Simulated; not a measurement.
# Data sheet: TiBr₂ (DFT)

TiBr$_{2}$:
```xyz
3
Lattice="3.3784 0.0000 0.0000 -1.6892 2.9258 0.0000 0.0000 0.0000 6.5382" Properties=species:S:1:pos:R:3 pbc="T T T"
Br     0.0000     1.9505     1.6693
Br     1.6892     0.9753     4.8690
Ti     0.0000     0.0000     0.0000
```

Space group P-3m1 (No. 164), CdI2 type; conventional cell a = 3.3784 Å, b = 3.3784 Å, c = 6.5382 Å, α = 90.00°, β = 90.00°, γ = 120.00°.

Method: the unnamed program at the LDA level (PAW). Geometry: relaxed at this level of theory. Other levels are named where they apply.

Cell and energy:

- Volume per atom = 21.54 Å³
- Density = 5.34 g/cm³
- Formation energy from the elements (no fitted shifts) = -1.13 eV/atom

Electronic structure:

- Electronic character = metallic (no gap)
- Density of states at the Fermi level = 0.98 states/eV per atom (mean over ±0.08 eV)

Mechanics:

- Bulk modulus (Birch–Murnaghan fit): 25.4 GPa
- Pressure derivative B′: 13.9
- Elastic constants (relaxed ions, GPa): C11 = 94.7, C12 = 22.7, C13 = 14.0, C14 = -2.5, C33 = 31.0, C44 = 4.7
- Mechanical stability: stable (all eigenvalues of C positive)
- Hill bulk and shear moduli: 31.1 and 14.6 GPa
- Young's modulus: 37.9 GPa
- Poisson's ratio: 0.30
- Debye temperature from the elastic constants: 198 K

Phonons:

- Highest zone-centre frequency: 315 cm⁻¹
- Zone-centre stability: no imaginary mode at Γ

Measured values beside these (the calculation is for a static lattice, so differences also hold thermal and zero-point effects unless the basis says static lattice):

```tsv
quantity	measured	LDA	basis and source
ΔH_f (eV/atom)	-1.40	-1.13	room temperature; 298 K; as given in Amanda Wang, Ryan Kingsbury, Matthew McDermott et al., Scientific Reports (2021), doi:10.1038/s41598-021-94550-5
```

The workflow started from an entry of the Crystallography Open Database (COD). Its standing as an ambient phase is unchecked. The cell was relaxed with LDA under the symmetry of its start. The run is not spin-polarised. The volume lies over 15 % below that of the usual cell of this phase: another minimum, or an error of the functional. A crystal of weakly bound layers computed without a dispersion correction: the cell and the soft elastic constants depend strongly on that. As this level gives no gap, shear constants depend on the k-mesh and smearing (Fermi–Dirac, 0.1 eV here). As this level gives no gap, phonon frequencies hold no LO–TO term and depend on the k-mesh and smearing (Fermi–Dirac, 0.1 eV here). The references are the lowest solids computed at this level, not always the standard phases. Spin–orbit coupling is left out wherever it is not named.

Potentials: the later of the program's two PAW sets.
